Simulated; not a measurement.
# H₂O₂ (triplet): PBE, BLYP, r2SCAN, B97M-V, PBE0, B3LYP over vertical spin and charge gaps, def2-QZVPP

How well do these functionals follow the top wave-function level for H₂O₂ (triplet) over vertical spin and charge gaps?

Computed with an electronic-structure code, Gaussian basis. Level: def2-QZVPP, all electrons in the functionals.

The runs, in order: PBE, BLYP, r2SCAN, B97M-V, PBE0, B3LYP, at charge 0, triplet; charge 0, singlet; charge 0, quintet; charge 1, doublet; charge 1, quartet.

2 further runs of the same task are left out: 2 set aside as unsound or not needed. Runs told in other sessions of the task aren't counted.

## 1. The system

The geometry is a PBE0/def2-TZVP stationary point (not a proven minimum).

4 atoms, charge 0, spin multiplicity 3.

Atoms are counted from 1 here; the program's logs count them from 0.

Bond lengths: O1–H3 0.969 Å, O2–H4 0.969 Å.

No dispersion term is added; B97M-V holds VV10 nonlocal correlation. B3LYP takes the VWN-RPA correlation.

The geometry shown and the zero of energy belong to the point charge 0, triplet. The yardstick, UCCSD(T), and other wave-function levels (R restricted, U unrestricted, valence and pair active spaces) come from earlier runs.

## 2. PBE, charge 0, triplet

Contents of in.yaml:

```yaml
crystal:
  periodic: [false, false, false]
  atoms:
    - {symbol: O, position_ang: [0.000000, -0.114833, 0.934723]}
    - {symbol: O, position_ang: [0.000000, 0.114833, -0.934723]}
    - {symbol: H, position_ang: [0.000000, 0.851694, 1.008223]}
    - {symbol: H, position_ang: [0.000000, -0.851694, -1.008223]}
basis:
  gaussian: {orbitals: "def2-QZVPP.json"}
magnetization: {spin_polarized: true, initial_magnetization: 2}
hamiltonian: {xc: {name: PBE}}
output: {orbitals: {seedname: orbitals}}
```

Run with:

```console
$ dft run in.yaml --threads 1 --pin off --events-out ev --progress --plain --max-ram 2393MiB
```

The program printed, shortened:

```text
Functional definition: PBE
  name "PBE"
  cite "Perdew, Burke & Ernzerhof, Phys. Rev. Lett. 77, 3865 (1996) doi:10.1103/PhysRevLett.77.3865"
  parent pbe
[...]
488 factors; their error is unknown
[...]
mean field -4120.20391412 eV, -151.4147010696 hartree, gradient 2.8e-5 eV, S^2 2.007282; 0 other end points of the search recorded, 0 dependent functions left out
reference -4120.20394234 eV, -151.4147021066 hartree; 10, 8 occupied and 164, 166 virtual orbitals, 488 factors
Total energy: -4120.20394234 eV, -151.4147021066 hartree
```

Run time: 2.3 s. Hardware: 1 thread of Arm Neoverse V2, shared host.

From the report: ⟨S²⟩ of the determinant 2.007 (pure triplet: 2.00).

## 3. PBE, charge 0, singlet

Edit in.yaml of step 2 so:

```diff
@@ -9,3 +9,3 @@
   gaussian: {orbitals: "def2-QZVPP.json"}
-magnetization: {spin_polarized: true, initial_magnetization: 2}
+magnetization: {spin_polarized: true, initial_magnetization: 0}
 hamiltonian: {xc: {name: PBE}}
```

The command is unchanged.

The program printed, shortened:

```text
Functional definition: PBE
  name "PBE"
  cite "Perdew, Burke & Ernzerhof, Phys. Rev. Lett. 77, 3865 (1996) doi:10.1103/PhysRevLett.77.3865"
  parent pbe
[...]
488 factors; their error is unknown
[...]
mean field -4120.83619783 eV, -151.4379370672 hartree, gradient 9.5e-6 eV, S^2 0.152629; 8 other end points of the search recorded, 0 dependent functions left out
reference -4120.83622331 eV, -151.4379380035 hartree; 9, 9 occupied and 165, 165 virtual orbitals, 488 factors
Total energy: -4120.83622331 eV, -151.4379380035 hartree
```

Run time: 8.5 s. Hardware: 1 thread of Arm Neoverse V2, shared host.

From the report: ⟨S²⟩ of the determinant 0.153 (pure singlet: 0.00).

From charge 0, triplet: -61.0 kJ/mol.

## 4. PBE, charge 0, quintet

Edit in.yaml of step 3 so:

```diff
@@ -9,3 +9,3 @@
   gaussian: {orbitals: "def2-QZVPP.json"}
-magnetization: {spin_polarized: true, initial_magnetization: 0}
+magnetization: {spin_polarized: true, initial_magnetization: 4}
 hamiltonian: {xc: {name: PBE}}
```

Same command.

The program printed, shortened:

```text
Functional definition: PBE
  name "PBE"
  cite "Perdew, Burke & Ernzerhof, Phys. Rev. Lett. 77, 3865 (1996) doi:10.1103/PhysRevLett.77.3865"
  parent pbe
[...]
488 factors; their error is unknown
[...]
mean field -4112.80838716 eV, -151.1429204664 hartree, gradient 3.0e-5 eV, S^2 6.005000; 1 other end points of the search recorded, 0 dependent functions left out
reference -4112.80842602 eV, -151.1429218944 hartree; 11, 7 occupied and 163, 167 virtual orbitals, 488 factors
Total energy: -4112.80842602 eV, -151.1429218944 hartree
```

Run time: 2.7 s. Hardware: 1 thread of Arm Neoverse V2, shared host.

From the report: ⟨S²⟩ of the determinant 6.005 (pure quintet: 6.00).

From charge 0, triplet: +713.6 kJ/mol.

## 5. PBE, charge 1, doublet

Edit in.yaml of step 4 so:

```diff
@@ -9,3 +9,4 @@
   gaussian: {orbitals: "def2-QZVPP.json"}
-magnetization: {spin_polarized: true, initial_magnetization: 4}
+total_charge: 1
+magnetization: {spin_polarized: true, initial_magnetization: 1}
 hamiltonian: {xc: {name: PBE}}
```

The command is unchanged.

The program printed, shortened:

```text
Functional definition: PBE
  name "PBE"
  cite "Perdew, Burke & Ernzerhof, Phys. Rev. Lett. 77, 3865 (1996) doi:10.1103/PhysRevLett.77.3865"
  parent pbe
[...]
488 factors; their error is unknown
[...]
mean field -4109.21383677 eV, -151.0108231763 hartree, gradient 2.9e-5 eV, S^2 0.752263; 2 other end points of the search recorded, 0 dependent functions left out
reference -4109.21385746 eV, -151.0108239365 hartree; 9, 8 occupied and 165, 166 virtual orbitals, 488 factors
Total energy: -4109.21385746 eV, -151.0108239365 hartree
```

Run time: 3.5 s. Hardware: 1 thread of Arm Neoverse V2, shared host.

From the report: ⟨S²⟩ of the determinant 0.752 (pure doublet: 0.75).

From charge 0, triplet: +1060.4 kJ/mol.

## 6. PBE, charge 1, quartet

Edit in.yaml of step 5 so:

```diff
@@ -10,3 +10,3 @@
 total_charge: 1
-magnetization: {spin_polarized: true, initial_magnetization: 1}
+magnetization: {spin_polarized: true, initial_magnetization: 3}
 hamiltonian: {xc: {name: PBE}}
```

Same command.

The program printed, shortened:

```text
Functional definition: PBE
  name "PBE"
  cite "Perdew, Burke & Ernzerhof, Phys. Rev. Lett. 77, 3865 (1996) doi:10.1103/PhysRevLett.77.3865"
  parent pbe
[...]
488 factors; their error is unknown
[...]
mean field -4108.23464301 eV, -150.9748384691 hartree, gradient 3.1e-5 eV, S^2 3.756844; 1 other end points of the search recorded, 0 dependent functions left out
reference -4108.23466530 eV, -150.9748392882 hartree; 10, 7 occupied and 164, 167 virtual orbitals, 488 factors
Total energy: -4108.23466530 eV, -150.9748392882 hartree
```

Run time: 2.4 s. Hardware: 1 thread of Arm Neoverse V2, shared host.

From the report: ⟨S²⟩ of the determinant 3.757 (pure quartet: 3.75).

From charge 0, triplet: +1154.9 kJ/mol.

## 7. BLYP, charge 0, triplet

Edit in.yaml of step 6 so:

```diff
@@ -9,5 +9,3 @@
   gaussian: {orbitals: "def2-QZVPP.json"}
-total_charge: 1
-magnetization: {spin_polarized: true, initial_magnetization: 3}
-hamiltonian: {xc: {name: PBE}}
-output: {orbitals: {seedname: orbitals}}
+magnetization: {spin_polarized: true, initial_magnetization: 2}
+hamiltonian: {xc: {name: BLYP}}
```

The command is unchanged.

The program printed, shortened:

```text
Functional definition: BLYP
  name "BLYP"
  cite "Becke, Phys. Rev. A 38, 3098 (1988) doi:10.1103/PhysRevA.38.3098"
  cite "Lee, Yang & Parr, Phys. Rev. B 37, 785 (1988) doi:10.1103/PhysRevB.37.785"
[...]
488 factors; their error is unknown
[...]
mean field -4124.11044444 eV, -151.5582634107 hartree, gradient 3.8e-5 eV, S^2 2.007968; 0 other end points of the search recorded, 0 dependent functions left out
reference -4124.11069261 eV, -151.5582725310 hartree; 10, 8 occupied and 164, 166 virtual orbitals, 488 factors
Total energy: -4124.11069261 eV, -151.5582725310 hartree
```

It took 2.4 s on 1 thread of Arm Neoverse V2, shared host.

From the report: ⟨S²⟩ of the determinant 2.008 (pure triplet: 2.00).

## 8. BLYP, charge 0, singlet

Edit in.yaml of step 7 so:

```diff
@@ -9,3 +9,3 @@
   gaussian: {orbitals: "def2-QZVPP.json"}
-magnetization: {spin_polarized: true, initial_magnetization: 2}
+magnetization: {spin_polarized: true, initial_magnetization: 0}
 hamiltonian: {xc: {name: BLYP}}
```

Same command.

The program printed, shortened:

```text
Functional definition: BLYP
  name "BLYP"
  cite "Becke, Phys. Rev. A 38, 3098 (1988) doi:10.1103/PhysRevA.38.3098"
  cite "Lee, Yang & Parr, Phys. Rev. B 37, 785 (1988) doi:10.1103/PhysRevB.37.785"
[...]
488 factors; their error is unknown
[...]
mean field -4124.75798408 eV, -151.5820600537 hartree, gradient 5.3e-7 eV, S^2 0.109807; 8 other end points of the search recorded, 0 dependent functions left out
reference -4124.75821836 eV, -151.5820686634 hartree; 9, 9 occupied and 165, 165 virtual orbitals, 488 factors
Total energy: -4124.75821836 eV, -151.5820686634 hartree
```

Wall time 11 s (1 thread of Arm Neoverse V2, shared host); peak memory 0.26 GiB.

From the report: ⟨S²⟩ of the determinant 0.110 (pure singlet: 0.00).

From charge 0, triplet: -62.5 kJ/mol.

## 9. BLYP, charge 0, quintet

Edit in.yaml of step 8 so:

```diff
@@ -9,3 +9,3 @@
   gaussian: {orbitals: "def2-QZVPP.json"}
-magnetization: {spin_polarized: true, initial_magnetization: 0}
+magnetization: {spin_polarized: true, initial_magnetization: 4}
 hamiltonian: {xc: {name: BLYP}}
```

Launched as before.

The program printed, shortened:

```text
Functional definition: BLYP
  name "BLYP"
  cite "Becke, Phys. Rev. A 38, 3098 (1988) doi:10.1103/PhysRevA.38.3098"
  cite "Lee, Yang & Parr, Phys. Rev. B 37, 785 (1988) doi:10.1103/PhysRevB.37.785"
[...]
488 factors; their error is unknown
[...]
mean field -4116.67531864 eV, -151.2850275771 hartree, gradient 5.3e-5 eV, S^2 6.005448; 1 other end points of the search recorded, 0 dependent functions left out
reference -4116.67559915 eV, -151.2850378858 hartree; 11, 7 occupied and 163, 167 virtual orbitals, 488 factors
Total energy: -4116.67559915 eV, -151.2850378858 hartree
```

Run time: 2.7 s. Hardware: 1 thread of Arm Neoverse V2, shared host.

From the report: ⟨S²⟩ of the determinant 6.005 (pure quintet: 6.00).

From charge 0, triplet: +717.4 kJ/mol.

## 10. BLYP, charge 1, doublet

Edit in.yaml of step 9 so:

```diff
@@ -9,3 +9,4 @@
   gaussian: {orbitals: "def2-QZVPP.json"}
-magnetization: {spin_polarized: true, initial_magnetization: 4}
+total_charge: 1
+magnetization: {spin_polarized: true, initial_magnetization: 1}
 hamiltonian: {xc: {name: BLYP}}
```

Same command.

The program printed, shortened:

```text
Functional definition: BLYP
  name "BLYP"
  cite "Becke, Phys. Rev. A 38, 3098 (1988) doi:10.1103/PhysRevA.38.3098"
  cite "Lee, Yang & Parr, Phys. Rev. B 37, 785 (1988) doi:10.1103/PhysRevB.37.785"
[...]
488 factors; their error is unknown
[...]
mean field -4113.17632231 eV, -151.1564418339 hartree, gradient 9.1e-6 eV, S^2 0.752510; 2 other end points of the search recorded, 0 dependent functions left out
reference -4113.17651651 eV, -151.1564489705 hartree; 9, 8 occupied and 165, 166 virtual orbitals, 488 factors
Total energy: -4113.17651651 eV, -151.1564489705 hartree
```

Run time: 3.7 s. Hardware: 1 thread of Arm Neoverse V2, shared host.

From the report: ⟨S²⟩ of the determinant 0.753 (pure doublet: 0.75).

From charge 0, triplet: +1055.0 kJ/mol.

## 11. BLYP, charge 1, quartet

Edit in.yaml of step 10 so:

```diff
@@ -10,3 +10,3 @@
 total_charge: 1
-magnetization: {spin_polarized: true, initial_magnetization: 1}
+magnetization: {spin_polarized: true, initial_magnetization: 3}
 hamiltonian: {xc: {name: BLYP}}
```

Launched as before.

The program printed, shortened:

```text
Functional definition: BLYP
  name "BLYP"
  cite "Becke, Phys. Rev. A 38, 3098 (1988) doi:10.1103/PhysRevA.38.3098"
  cite "Lee, Yang & Parr, Phys. Rev. B 37, 785 (1988) doi:10.1103/PhysRevB.37.785"
[...]
488 factors; their error is unknown
[...]
mean field -4112.13383390 eV, -151.1181310915 hartree, gradient 2.6e-5 eV, S^2 3.756924; 1 other end points of the search recorded, 0 dependent functions left out
reference -4112.13402984 eV, -151.1181382922 hartree; 10, 7 occupied and 164, 167 virtual orbitals, 488 factors
Total energy: -4112.13402984 eV, -151.1181382922 hartree
```

It took 2.5 s on 1 thread of Arm Neoverse V2, shared host.

From the report: ⟨S²⟩ of the determinant 3.757 (pure quartet: 3.75).

From charge 0, triplet: +1155.6 kJ/mol.

## 12. r2SCAN, charge 0, triplet

Edit in.yaml of step 11 so:

```diff
@@ -9,4 +9,3 @@
   gaussian: {orbitals: "def2-QZVPP.json"}
-total_charge: 1
-magnetization: {spin_polarized: true, initial_magnetization: 3}
-hamiltonian: {xc: {name: BLYP}}
+magnetization: {spin_polarized: true, initial_magnetization: 2}
+hamiltonian: {xc: {name: r2SCAN}}
```

Same command.

The program printed, shortened:

```text
Functional definition: r2SCAN
  name "r2SCAN"
  cite "Furness, Kaplan, Ning, Perdew & Sun, J. Phys. Chem. Lett. 11, 8208 (2020) doi:10.1021/acs.jpclett.0c02405"
  cite "Furness, Kaplan, Ning, Perdew & Sun, J. Phys. Chem. Lett. 11, 9248 (2020) doi:10.1021/acs.jpclett.0c03077"
  parent r2scan
[...]
488 factors; their error is unknown
[...]
mean field -4122.23140930 eV, -151.4892101430 hartree, gradient 4.3e-5 eV, S^2 2.015576; 2 other end points of the search recorded, 0 dependent functions left out
reference -4122.23141689 eV, -151.4892104220 hartree; 10, 8 occupied and 164, 166 virtual orbitals, 488 factors
Total energy: -4122.23141689 eV, -151.4892104220 hartree
```

It took 6 s on 1 thread of Arm Neoverse V2, shared host.

From the report: ⟨S²⟩ of the determinant 2.016 (pure triplet: 2.00).

## 13. r2SCAN, charge 0, singlet

Edit in.yaml of step 12 so:

```diff
@@ -9,3 +9,3 @@
   gaussian: {orbitals: "def2-QZVPP.json"}
-magnetization: {spin_polarized: true, initial_magnetization: 2}
+magnetization: {spin_polarized: true, initial_magnetization: 0}
 hamiltonian: {xc: {name: r2SCAN}}
```

Launched as before.

The program printed, shortened:

```text
Functional definition: r2SCAN
  name "r2SCAN"
  cite "Furness, Kaplan, Ning, Perdew & Sun, J. Phys. Chem. Lett. 11, 8208 (2020) doi:10.1021/acs.jpclett.0c02405"
  cite "Furness, Kaplan, Ning, Perdew & Sun, J. Phys. Chem. Lett. 11, 9248 (2020) doi:10.1021/acs.jpclett.0c03077"
  parent r2scan
[...]
488 factors; their error is unknown
[...]
mean field -4122.75427756 eV, -151.5084251972 hartree, gradient 3.4e-6 eV, S^2 0.303155; 9 other end points of the search recorded, 0 dependent functions left out
reference -4122.75428497 eV, -151.5084254695 hartree; 9, 9 occupied and 165, 165 virtual orbitals, 488 factors
Total energy: -4122.75428497 eV, -151.5084254695 hartree
```

Run time: 34 s. Hardware: 1 thread of Arm Neoverse V2, shared host; peak memory 0.29 GiB.

From the report: ⟨S²⟩ of the determinant 0.303 (pure singlet: 0.00).

From charge 0, triplet: -50.4 kJ/mol.

## 14. r2SCAN, charge 0, quintet

Edit in.yaml of step 13 so:

```diff
@@ -9,3 +9,3 @@
   gaussian: {orbitals: "def2-QZVPP.json"}
-magnetization: {spin_polarized: true, initial_magnetization: 0}
+magnetization: {spin_polarized: true, initial_magnetization: 4}
 hamiltonian: {xc: {name: r2SCAN}}
```

Launched as before.

The program printed, shortened:

```text
Functional definition: r2SCAN
  name "r2SCAN"
  cite "Furness, Kaplan, Ning, Perdew & Sun, J. Phys. Chem. Lett. 11, 8208 (2020) doi:10.1021/acs.jpclett.0c02405"
  cite "Furness, Kaplan, Ning, Perdew & Sun, J. Phys. Chem. Lett. 11, 9248 (2020) doi:10.1021/acs.jpclett.0c03077"
  parent r2scan
[...]
488 factors; their error is unknown
[...]
mean field -4115.20418089 eV, -151.2309642620 hartree, gradient 3.1e-5 eV, S^2 6.010743; 1 other end points of the search recorded, 0 dependent functions left out
reference -4115.20419326 eV, -151.2309647167 hartree; 11, 7 occupied and 163, 167 virtual orbitals, 488 factors
Total energy: -4115.20419326 eV, -151.2309647167 hartree
```

Wall time 4.9 s (1 thread of Arm Neoverse V2, shared host).

From the report: ⟨S²⟩ of the determinant 6.011 (pure quintet: 6.00).

From charge 0, triplet: +678.0 kJ/mol.

## 15. r2SCAN, charge 1, doublet

Edit in.yaml of step 14 so:

```diff
@@ -9,3 +9,4 @@
   gaussian: {orbitals: "def2-QZVPP.json"}
-magnetization: {spin_polarized: true, initial_magnetization: 4}
+total_charge: 1
+magnetization: {spin_polarized: true, initial_magnetization: 1}
 hamiltonian: {xc: {name: r2SCAN}}
```

Launched as before.

The program printed, shortened:

```text
Functional definition: r2SCAN
  name "r2SCAN"
  cite "Furness, Kaplan, Ning, Perdew & Sun, J. Phys. Chem. Lett. 11, 8208 (2020) doi:10.1021/acs.jpclett.0c02405"
  cite "Furness, Kaplan, Ning, Perdew & Sun, J. Phys. Chem. Lett. 11, 9248 (2020) doi:10.1021/acs.jpclett.0c03077"
  parent r2scan
[...]
488 factors; their error is unknown
[...]
mean field -4111.03221122 eV, -151.0776472046 hartree, gradient 1.8e-5 eV, S^2 1.168575; 8 other end points of the search recorded, 0 dependent functions left out
reference -4111.03221765 eV, -151.0776474408 hartree; 9, 8 occupied and 165, 166 virtual orbitals, 488 factors
Total energy: -4111.03221765 eV, -151.0776474408 hartree
```

Run time: 27 s. Hardware: 1 thread of Arm Neoverse V2, shared host; peak memory 0.29 GiB.

From the report: ⟨S²⟩ of the determinant 1.169 (pure doublet: 0.75).

From charge 0, triplet: +1080.6 kJ/mol.

## 16. r2SCAN, charge 1, quartet

Edit in.yaml of step 15 so:

```diff
@@ -10,3 +10,3 @@
 total_charge: 1
-magnetization: {spin_polarized: true, initial_magnetization: 1}
+magnetization: {spin_polarized: true, initial_magnetization: 3}
 hamiltonian: {xc: {name: r2SCAN}}
```

Same command.

The program printed, shortened:

```text
Functional definition: r2SCAN
  name "r2SCAN"
  cite "Furness, Kaplan, Ning, Perdew & Sun, J. Phys. Chem. Lett. 11, 8208 (2020) doi:10.1021/acs.jpclett.0c02405"
  cite "Furness, Kaplan, Ning, Perdew & Sun, J. Phys. Chem. Lett. 11, 9248 (2020) doi:10.1021/acs.jpclett.0c03077"
  parent r2scan
[...]
488 factors; their error is unknown
[...]
mean field -4110.77366101 eV, -151.0681456598 hartree, gradient 4.8e-5 eV, S^2 3.763067; 1 other end points of the search recorded, 0 dependent functions left out
reference -4110.77366770 eV, -151.0681459056 hartree; 10, 7 occupied and 164, 167 virtual orbitals, 488 factors
Total energy: -4110.77366770 eV, -151.0681459056 hartree
```

Wall time 4.2 s (1 thread of Arm Neoverse V2, shared host).

From the report: ⟨S²⟩ of the determinant 3.763 (pure quartet: 3.75).

From charge 0, triplet: +1105.5 kJ/mol.

## 17. B97M-V, charge 0, triplet

Edit in.yaml of step 16 so:

```diff
@@ -9,4 +9,3 @@
   gaussian: {orbitals: "def2-QZVPP.json"}
-total_charge: 1
-magnetization: {spin_polarized: true, initial_magnetization: 3}
-hamiltonian: {xc: {name: r2SCAN}}
+magnetization: {spin_polarized: true, initial_magnetization: 2}
+hamiltonian: {xc: {name: B97M-V}}
```

The command is unchanged.

The program printed, shortened:

```text
Functional definition: B97M-V
  name "B97M-V"
  cite "Mardirossian & Head-Gordon, J. Chem. Phys. 142, 074111 (2015) doi:10.1063/1.4907719"
  cite "Becke, J. Chem. Phys. 107, 8554 (1997) doi:10.1063/1.475007"
  cite "Vydrov & Van Voorhis, J. Chem. Phys. 133, 244103 (2010) doi:10.1063/1.3521275"
  # Of w^i u^j: cxij and so on, Table III.
[...]
  gx(w, u) = cx00 + cx01*u + cx02*u^2 + (cx10 + cx11*u)*w
[...]
  gos(w, u) = cos00 + cos01*u + cos03*u^3 + cos10*w + cos32*w^3*u^2
[...]
      + integral(e_c_pw_mod_opposite_spin*gos(b97_w_opposite, b97_u_opposite)) + vv10(b, c)
488 factors; their error is unknown
[...]
mean field -4122.68115245 eV, -151.5057378989 hartree, gradient 7.4e-6 eV, S^2 2.015683; 2 other end points of the search recorded, 0 dependent functions left out
reference -4122.68118808 eV, -151.5057392082 hartree; 10, 8 occupied and 164, 166 virtual orbitals, 488 factors
Total energy: -4122.68118808 eV, -151.5057392082 hartree
```

Wall time 17 s (1 thread of Arm Neoverse V2, shared host); peak memory 0.32 GiB.

From the report: ⟨S²⟩ of the determinant 2.016 (pure triplet: 2.00).

## 18. B97M-V, charge 0, singlet

Edit in.yaml of step 17 so:

```diff
@@ -9,3 +9,3 @@
   gaussian: {orbitals: "def2-QZVPP.json"}
-magnetization: {spin_polarized: true, initial_magnetization: 2}
+magnetization: {spin_polarized: true, initial_magnetization: 0}
 hamiltonian: {xc: {name: B97M-V}}
```

Same command.

The program printed, shortened:

```text
Functional definition: B97M-V
  name "B97M-V"
  cite "Mardirossian & Head-Gordon, J. Chem. Phys. 142, 074111 (2015) doi:10.1063/1.4907719"
  cite "Becke, J. Chem. Phys. 107, 8554 (1997) doi:10.1063/1.475007"
  cite "Vydrov & Van Voorhis, J. Chem. Phys. 133, 244103 (2010) doi:10.1063/1.3521275"
  # Of w^i u^j: cxij and so on, Table III.
[...]
  gx(w, u) = cx00 + cx01*u + cx02*u^2 + (cx10 + cx11*u)*w
[...]
  gos(w, u) = cos00 + cos01*u + cos03*u^3 + cos10*w + cos32*w^3*u^2
[...]
      + integral(e_c_pw_mod_opposite_spin*gos(b97_w_opposite, b97_u_opposite)) + vv10(b, c)
488 factors; their error is unknown
[...]
mean field -4123.38369039 eV, -151.5315556921 hartree, gradient 5.0e-6 eV, S^2 0.186881; 5 other end points of the search recorded, 0 dependent functions left out
reference -4123.38372473 eV, -151.5315569541 hartree; 9, 9 occupied and 165, 165 virtual orbitals, 488 factors
Total energy: -4123.38372473 eV, -151.5315569541 hartree
```

Run time: 27 s. Hardware: 1 thread of Arm Neoverse V2, shared host; peak memory 0.34 GiB.

From the report: ⟨S²⟩ of the determinant 0.187 (pure singlet: 0.00).

From charge 0, triplet: -67.8 kJ/mol.

## 19. B97M-V, charge 0, quintet

Edit in.yaml of step 18 so:

```diff
@@ -9,3 +9,3 @@
   gaussian: {orbitals: "def2-QZVPP.json"}
-magnetization: {spin_polarized: true, initial_magnetization: 0}
+magnetization: {spin_polarized: true, initial_magnetization: 4}
 hamiltonian: {xc: {name: B97M-V}}
```

Launched as before.

The program printed, shortened:

```text
Functional definition: B97M-V
  name "B97M-V"
  cite "Mardirossian & Head-Gordon, J. Chem. Phys. 142, 074111 (2015) doi:10.1063/1.4907719"
  cite "Becke, J. Chem. Phys. 107, 8554 (1997) doi:10.1063/1.475007"
  cite "Vydrov & Van Voorhis, J. Chem. Phys. 133, 244103 (2010) doi:10.1063/1.3521275"
  # Of w^i u^j: cxij and so on, Table III.
[...]
  gx(w, u) = cx00 + cx01*u + cx02*u^2 + (cx10 + cx11*u)*w
[...]
  gos(w, u) = cos00 + cos01*u + cos03*u^3 + cos10*w + cos32*w^3*u^2
[...]
      + integral(e_c_pw_mod_opposite_spin*gos(b97_w_opposite, b97_u_opposite)) + vv10(b, c)
488 factors; their error is unknown
[...]
mean field -4115.71978183 eV, -151.2499122471 hartree, gradient 5.1e-5 eV, S^2 6.010360; 1 other end points of the search recorded, 0 dependent functions left out
reference -4115.71983252 eV, -151.2499141099 hartree; 11, 7 occupied and 163, 167 virtual orbitals, 488 factors
Total energy: -4115.71983252 eV, -151.2499141099 hartree
```

Run time: 8.5 s. Hardware: 1 thread of Arm Neoverse V2, shared host; peak memory 0.27 GiB.

From the report: ⟨S²⟩ of the determinant 6.010 (pure quintet: 6.00).

From charge 0, triplet: +671.7 kJ/mol.

(Part 1 of 2 ends here.)
